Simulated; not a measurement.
Results of PBE0+SOC (PAW) for rutile SnO₂.

Settings: plane-wave cutoff 460 eV, 6×6×6 k mesh, Fermi–Dirac smearing 0.01 eV, PAW data made under PBE.

Cell (measured lattice):

```cif
data_O4Sn2
_chemical_formula_sum 'Sn2 O4'
_space_group_name_H-M_alt 'P42/mnm'
_space_group_IT_number 136
_space_group_name_Hall '-P 4n 2n'
_cell_length_a 4.73735
_cell_length_b 4.73735
_cell_length_c 3.18640
_cell_angle_alpha 90.000
_cell_angle_beta 90.000
_cell_angle_gamma 90.000
loop_
_atom_site_label
_atom_site_type_symbol
_atom_site_symmetry_multiplicity
_atom_site_Wyckoff_symbol
_atom_site_fract_x
_atom_site_fract_y
_atom_site_fract_z
_atom_site_occupancy
Sn1 Sn 2 a 0.00000 0.00000 0.00000 1
O1 O 4 f 0.30577 0.30577 0.00000 1
```

Question: Give the computed band gap.

Answer: 
band gap: 3.73 eV (on the SCF k mesh) (direct)

Measured, for comparison: band gap 3.81 eV (zero-point renormalisation of 215 meV (computed, non-adiabatic AHC, without the lattice-expansion part) added back here to the 1.8 K gap of; inputs from Miglio et al. (2020), arXiv:2011.12765). Computed (rounded) less measured: band gap -0.08 eV.

Note: cell and atoms aren't relaxed at this level (largest force component 0.02 eV/Å, pressure 1.5 GPa).

Computed values are for the static lattice.
